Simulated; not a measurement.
**SiH₃+ (triplet): one geometry, many settings at distance Si1–H2 = 3.963 Å**

What do other methods and options give for SiH₃+ (triplet) at this geometry, and how long do they take?

Computed with an electronic-structure code, Gaussian basis. Level: the settings change from run to run.

15 further runs of the same task are left out: 11 that didn't finish, 4 set aside as unsound or not needed.

### Step 1. The geometry

The geometry derives from a PBE0/def2-TZVP stationary point (not a proven minimum). One bond is set to the value named and the two fragments are kept rigid.

4 atoms, charge 1, spin multiplicity 3.

Atoms are counted from 1 here; the program's logs count them from 0.

Bond lengths: Si1–H3 1.694 Å, Si1–H4 1.694 Å. Angles: H3–Si1–H4 30.1°.

### Step 2. HF/6-31G*

Contents of in.yaml:

```yaml
crystal:
  periodic: [false, false, false]
  atoms:
    - {symbol: Si, position_ang: [0.000000, 0.137020, -0.038761]}
    - {symbol: H, position_ang: [0.000000, -3.297183, -2.016542]}
    - {symbol: H, position_ang: [0.439321, -0.260392, 1.548293]}
    - {symbol: H, position_ang: [-0.439321, -0.260392, 1.548293]}
basis:
  gaussian: {orbitals: "6-31G*"}
total_charge: 1
magnetization: {spin_polarized: true, initial_magnetization: 2}
hamiltonian: {xc: hf}
accuracy: high
output: {orbitals: {seedname: orbitals}}
```

Launch:

```
$ dft run in.yaml --threads 1 --pin off --events-out ev --progress --plain --max-ram 2393MiB
```

The program printed:

```text
Functional definition: HF
  name "HF"
  cite "Fock, Z. Phys. 61, 126 (1930) doi:10.1007/BF01340294"
  parent pbe
  exchange = exact_x
  correlation = 0
452 factors; integrals over basis functions are off by at most 5.5e-9 eV
mean field evaluation 1: about -7893.7649 eV, gradient 7.3e0 eV
mean field evaluation 2: about -7893.7680 eV, gradient 7.3e0 eV
mean field evaluation 4: about -7895.4591 eV, gradient 8.5e-1 eV
mean field evaluation 8: about -7895.4779 eV, gradient 1.3e-3 eV
mean field evaluation 16: about -7895.1214 eV, gradient 1.2e0 eV
mean field evaluation 32: about -7895.4763 eV, gradient 1.0e-1 eV
mean field evaluation 64: about -7894.7116 eV, gradient 8.7e-5 eV
mean field -7895.47789673 eV, -290.1534609578 hartree, gradient 3.7e-8 eV, S^2 2.016136; 3 other end points of the search recorded, 0 dependent functions left out
reference -7895.47789673 eV, -290.1534609578 hartree; 9, 7 occupied and 16, 18 virtual orbitals, 452 factors
Total energy: -7895.47789673 eV, -290.1534609578 hartree
```

It took 0.24 s on 1 thread of AMD EPYC 7R43, shared host.

From the report: ⟨S²⟩ of the determinant 2.016 (pure triplet: 2.00).

### Step 3. MP2 on UHF/6-31++G**

Edit in.yaml of step 2 so:

```diff
@@ -8,7 +8,6 @@
 basis:
-  gaussian: {orbitals: "6-31G*"}
+  gaussian: {orbitals: "6-31++G**"}
 total_charge: 1
 magnetization: {spin_polarized: true, initial_magnetization: 2}
-hamiltonian: {xc: hf}
-accuracy: high
-output: {orbitals: {seedname: orbitals}}
+correlation: {method: mp2, electrons: outside_noble_gas}
+output: {forces: true}
```

Same command.

The program printed, cut to the lines that bear on the results:

```text
Functional definition: HF
  name "HF"
  cite "Fock, Z. Phys. 61, 126 (1930) doi:10.1007/BF01340294"
  parent pbe
[...]
362 factors; integrals over basis functions are off by at most 1.2e-3 eV
[...]
mean field -7895.79440268 eV, -290.1650923369 hartree, gradient 7.3e-6 eV, S^2 2.016084; 9 other end points of the search recorded, 0 dependent functions left out
5 core orbitals not correlated: weight in the atoms' cores, before any rotation towards them, 1.000 or more for the frozen orbitals, at most 0.000 for the correlated occupied ones
reference -7895.79440268 eV, -290.1650923369 hartree; 4, 2 occupied and 32, 34 virtual orbitals, 362 factors
second order -1.92593460 eV of doubles, -0.00000000 eV of singles
[...]
Total energy: -7897.72033729 eV, -290.2358691282 hartree
Atom 0 at     0.000000     0.137020    -0.038761 Å, force    -0.000000     0.299724    -1.231279 eV/Å
Atom 1 at     0.000000    -3.297183    -2.016542 Å, force     0.000000     0.011818     0.009379 eV/Å
Atom 2 at     0.439321    -0.260392     1.548293 Å, force    -1.065255    -0.155771     0.610950 eV/Å
Atom 3 at    -0.439321    -0.260392     1.548293 Å, force     1.065255    -0.155771     0.610950 eV/Å
Dipole moment:    -0.000000     0.113787     0.392449 e Å
```

It took 0.51 s on 1 thread of AMD EPYC 7R43, shared host.

From the report: ⟨S²⟩ of the determinant 2.016 (pure triplet: 2.00).

### Step 4. HF/aug-cc-pVDZ

Edit in.yaml of step 3 so:

```diff
@@ -8,6 +8,6 @@
 basis:
-  gaussian: {orbitals: "6-31++G**"}
+  gaussian: {orbitals: aug-cc-pVDZ}
 total_charge: 1
-magnetization: {spin_polarized: true, initial_magnetization: 2}
-correlation: {method: mp2, electrons: outside_noble_gas}
-output: {forces: true}
+magnetization: {spin_polarized: false, initial_magnetization: 2}
+hamiltonian: {xc: hf}
+output: {forces: true, orbitals: {seedname: orbitals}}
```

Same command.

The program printed, cut to the lines that bear on the results:

```text
Functional definition: HF
  name "HF"
  cite "Fock, Z. Phys. 61, 126 (1930) doi:10.1007/BF01340294"
  parent pbe
[...]
531 factors; integrals over basis functions are off by at most 5.5e-4 eV
[...]
mean field -7896.28187206 eV, -290.1830065062 hartree, gradient 8.0e-6 eV, S^2 2.000000; 2 other end points of the search recorded, 0 dependent functions left out
[...]
reference -7896.28187206 eV, -290.1830065062 hartree; 9, 7 occupied and 45, 47 virtual orbitals, 531 factors
Total energy: -7896.28187206 eV, -290.1830065062 hartree
Atom 0 at     0.000000     0.137020    -0.038761 Å, force     0.000000     0.430986    -1.779075 eV/Å
Atom 1 at     0.000000    -3.297183    -2.016542 Å, force     0.000000     0.018145     0.013718 eV/Å
Atom 2 at     0.439321    -0.260392     1.548293 Å, force    -0.869123    -0.224565     0.882679 eV/Å
Atom 3 at    -0.439321    -0.260392     1.548293 Å, force     0.869123    -0.224565     0.882679 eV/Å
Dipole moment:     0.000000     0.082190     0.391210 e Å
```

It took 0.51 s on 1 thread of AMD EPYC 7R43, shared host.

### Step 5. BCCD(T) on ROHF/6-31++G**

Edit in.yaml of step 4 so:

```diff
@@ -8,6 +8,6 @@
 basis:
-  gaussian: {orbitals: aug-cc-pVDZ}
+  gaussian: {orbitals: "6-31++G**"}
 total_charge: 1
 magnetization: {spin_polarized: false, initial_magnetization: 2}
-hamiltonian: {xc: hf}
-output: {forces: true, orbitals: {seedname: orbitals}}
+correlation: {method: bccd_t, electrons: outside_noble_gas}
+output: {forces: true}
```

Same command.

The program printed, cut to the lines that bear on the results:

```text
Functional definition: HF
  name "HF"
  cite "Fock, Z. Phys. 61, 126 (1930) doi:10.1007/BF01340294"
  parent pbe
[...]
362 factors; integrals over basis functions are off by at most 1.2e-3 eV
[...]
mean field -7895.70004725 eV, -290.1616248389 hartree, gradient 1.1e-6 eV, S^2 2.000000; 7 other end points of the search recorded, 0 dependent functions left out
[...]
determinant -7895.70004725 eV, -290.1616248389 hartree, with singles and doubles -7898.40354780 eV, -290.2609766515 hartree
determinant -7894.91999689 eV, -290.1329585169 hartree, with singles and doubles -7897.60579903 eV, -290.2316599248 hartree
5 core orbitals not correlated: weight in the atoms' cores, before any rotation towards them, 1.000 or more for the frozen orbitals, at most 0.000 for the correlated occupied ones
reference -7895.70004725 eV, -290.1616248389 hartree; 4, 2 occupied and 32, 34 virtual orbitals, 362 factors
second order -1.98050004 eV of doubles, -0.05005075 eV of singles
cycle   1  -2.68105013 eV  change   -9.1e-2 eV  update   1.4e-2
[...]
cycle  14  -2.68554556 eV  change    2.4e-7 eV  update   4.0e-7
perturbative correction -0.05273861 eV, -0.0019381080 hartree
[...]
Total energy: -7898.43833142 eV, -290.2622549261 hartree
Atom 0 at     0.000000     0.137020    -0.038761 Å, force    -0.000000     0.309400    -1.269399 eV/Å
Atom 1 at     0.000000    -3.297183    -2.016542 Å, force     0.000000     0.011608     0.009200 eV/Å
Atom 2 at     0.439321    -0.260392     1.548293 Å, force    -0.952648    -0.160504     0.630099 eV/Å
Atom 3 at    -0.439321    -0.260392     1.548293 Å, force     0.952648    -0.160504     0.630099 eV/Å
Dipole moment:     0.000000     0.117323     0.380896 e Å
```

Wall time 1.9 s (1 thread of AMD EPYC 7R43, shared host).

From the report: correlation -2.7383 eV; largest double amplitude 0.11.

### Step 6. CCSDT(Q)/6-31G*

Edit in.yaml of step 5 so:

```diff
@@ -8,6 +8,6 @@
 basis:
-  gaussian: {orbitals: "6-31++G**"}
+  gaussian: {orbitals: "6-31G*"}
 total_charge: 1
 magnetization: {spin_polarized: false, initial_magnetization: 2}
-correlation: {method: bccd_t, electrons: outside_noble_gas}
-output: {forces: true}
+hamiltonian: {xc: {name: PBE}}
+correlation: {method: ccsdt_q, electrons: outside_noble_gas}
```

The command is unchanged.

The program printed, cut to the lines that bear on the results:

```text
Functional definition: PBE
  name "PBE"
  cite "Perdew, Burke & Ernzerhof, Phys. Rev. Lett. 77, 3865 (1996) doi:10.1103/PhysRevLett.77.3865"
  parent pbe
[...]
430 factors; integrals over basis functions are off by at most 1.1e-7 eV
[...]
mean field -7906.87040599 eV, -290.5721279511 hartree, gradient 5.1e-6 eV, S^2 2.000000; 7 other end points of the search recorded, 0 dependent functions left out
[...]
5 core orbitals not correlated: weight in the atoms' cores, before any rotation towards them, 1.000 or more for the frozen orbitals, at most 0.000 for the correlated occupied ones
reference -7894.77914533 eV, -290.1277823172 hartree; 4, 2 occupied and 16, 18 virtual orbitals, 430 factors
second order -1.79475347 eV of doubles, -0.41153749 eV of singles
cycle   1  -2.66589571 eV  change   -4.6e-1 eV  update   7.8e-2
[...]
cycle  15  -2.99991097 eV  change   -6.4e-7 eV  update   6.3e-7
perturbative correction -0.00099647 eV, -0.0000366195 hartree
Total energy: -7897.78005276 eV, -290.2380636313 hartree
```

Run time: 3 s. Hardware: 1 thread of AMD EPYC 7R43, shared host.

From the report: correlation -3.0009 eV; T1 0.079; largest double amplitude 0.12. The orbitals are Kohn-Sham ones, so correlation energy and T1 don't compare with those on Hartree-Fock orbitals.

### Step 7. CCSD on UHF/def2-SVPD

Contents of in.yaml:

```yaml
crystal:
  periodic: [false, false, false]
  atoms:
    - {symbol: Si, position_ang: [0.000000, 0.137020, -0.038761]}
    - {symbol: H, position_ang: [0.000000, -3.297183, -2.016542]}
    - {symbol: H, position_ang: [0.439321, -0.260392, 1.548293]}
    - {symbol: H, position_ang: [-0.439321, -0.260392, 1.548293]}
basis:
  gaussian: {orbitals: def2-SVPD}
total_charge: 1
magnetization: {spin_polarized: true, initial_magnetization: 2}
correlation: {method: ccsd, electrons: all, diis_vectors: 2}
accuracy: high
output: {forces: true}
```

The command is unchanged.

The program printed, cut to the lines that bear on the results:

```text
Functional definition: HF
  name "HF"
  cite "Fock, Z. Phys. 61, 126 (1930) doi:10.1007/BF01340294"
  parent pbe
[...]
853 factors; integrals over basis functions are off by at most 3.7e-9 eV
[...]
mean field -7893.81461015 eV, -290.0923363034 hartree, gradient 1.4e-8 eV, S^2 2.022670; 11 other end points of the search recorded, 0 dependent functions left out
determinant -7893.81461015 eV, -290.0923363034 hartree, with singles and doubles -7896.78740965 eV, -290.2015846700 hartree
determinant -7893.05582981 eV, -290.0644516400 hartree, with singles and doubles -7896.02090750 eV, -290.1734162356 hartree
determinant -7891.64184142 eV, -290.0124885254 hartree, with singles and doubles -7893.67671066 eV, -290.0872685906 hartree
reference -7893.81461015 eV, -290.0923363034 hartree; 9, 7 occupied and 39, 41 virtual orbitals, 853 factors
second order -2.25096314 eV of doubles, -0.00000000 eV of singles
cycle   1  -2.94934653 eV  change   -1.2e-1 eV  update   1.4e-2
[...]
cycle  33  -2.95430745 eV  change   4.5e-11 eV  update   1.3e-9
[...]
Total energy: -7896.76891760 eV, -290.2009050996 hartree
Atom 0 at     0.000000     0.137020    -0.038761 Å, force    -0.000000     0.343971    -1.488531 eV/Å
Atom 1 at     0.000000    -3.297183    -2.016542 Å, force    -0.000000     0.031064     0.021430 eV/Å
Atom 2 at     0.439321    -0.260392     1.548293 Å, force    -0.478475    -0.187518     0.733551 eV/Å
Atom 3 at    -0.439321    -0.260392     1.548293 Å, force     0.478475    -0.187518     0.733551 eV/Å
Dipole moment:    -0.000000     0.088575     0.365271 e Å
```

It took 14 s on 1 thread of AMD EPYC 7R43, shared host; peak memory 0.3 GiB.

From the report: ⟨S²⟩ of the determinant 2.023 (pure triplet: 2.00); correlation -2.9543 eV; T1 0.011; largest double amplitude 0.10.

### Step 8. The runs in one table

| level | correlated | functions | energy (eV) | time |
| --- | --- | --- | --- | --- |
| HF/6-31G* |  | 25 | -7895.4779 | 0.24 s |
| MP2 on UHF/6-31++G** | outside noble gas | 41 | -7897.7203 | 0.51 s |
| HF/aug-cc-pVDZ |  | 54 | -7896.2819 | 0.51 s |
| BCCD(T) on ROHF/6-31++G** | outside noble gas | 41 | -7898.4383 | 1.9 s |
| CCSDT(Q)/6-31G* (on PBE orbitals) | outside noble gas | 25 | -7897.7801 | 3 s |
| CCSD on UHF/def2-SVPD | all | 48 | -7896.7689 | 14 s |

### Step 9. Summary of results

| quantity | value |
| --- | --- |
| runs | 6 |
| quickest | HF/6-31G*, 0.24 s |
| slowest | CCSD on UHF/def2-SVPD, 14 s |

In words: Total energies in different bases, with other cores or another treatment of relativity can't be set against each other. CCSD on UHF/def2-SVPD took 56 times as long as HF/6-31G*; the jobs differ in more than the method.
